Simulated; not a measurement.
## Band gap of GeS (Pnma, No. 62) at several levels of theory

The reference, 1.65 eV (measured, room temperature, not corrected to a static lattice, our sources range from 1.58 to 1.65; as tabulated in Setten et al. (2017), arXiv:1709.07349), is for comparison with all levels: spin–orbit coupling shifts the gap of this solid by only about −0.005 eV.

```json
[
 {"level (code)": "LDA", "value (eV)": "0.70 (indirect)", "cell (Å³/atom)": "18.97"},
 {"level (code)": "PBEsol", "value (eV)": "0.81 (indirect)", "cell (Å³/atom)": "19.58"},
 {"level (code)": "HSE06", "value (eV)": "1.70 (direct)", "cell (Å³/atom)": "21.84"},
 {"level (code)": "PBE0", "value (eV)": "2.02 (indirect)", "cell (Å³/atom)": "19.58"},
 {"level (code)": "G0W0@PBEsol", "value (eV)": "1.59 (indirect)", "cell (Å³/atom)": "20.48"},
 {"level (code)": "G0W0@PBEsol+SOC", "value (eV)": "1.58", "cell (Å³/atom)": "20.48"}
]
```

Computed values are for a static lattice. Spin–orbit coupling is included only where a level's name says +SOC; with heavier elements it mostly lowers gaps and can invert bands.  LDA: LDA has no dispersion term either, though it tends to give short spacings of layers, chains or molecules. PBEsol, HSE06, PBE0: the cell comes from a level without a dispersion term, which matters for the spacing of layers, chains or molecules. G0W0@PBEsol, G0W0@PBEsol+SOC: filled d or f shells below the valence bands can shift G0W0 gaps through exchange with them, which wasn't tested here. G0W0@PBEsol+SOC: spin–orbit coupling enters as the shift of the gap found with a semilocal functional. Values are at the level's own equilibrium cell; PBE0 at the PBEsol cell; G0W0@PBEsol at the measured cell; G0W0@PBEsol+SOC at the measured cell. Cutoffs and k meshes differ between the levels. PBE0's gap is the smallest one on a coarse 2 × 6 × 6 k mesh; band edges between the mesh points can make the true gap smaller by about 0.1 eV. HSE06 was run on an equally coarse mesh, so its gap can be too large by a similar amount, its closeness to the measured value may be partly accidental, and whether it is direct is uncertain. The program's density-functional and Hartree–Fock values are scalar-relativistic unless marked +SOC, with PAW data made under PBE.

The program is a code for electronic structure.
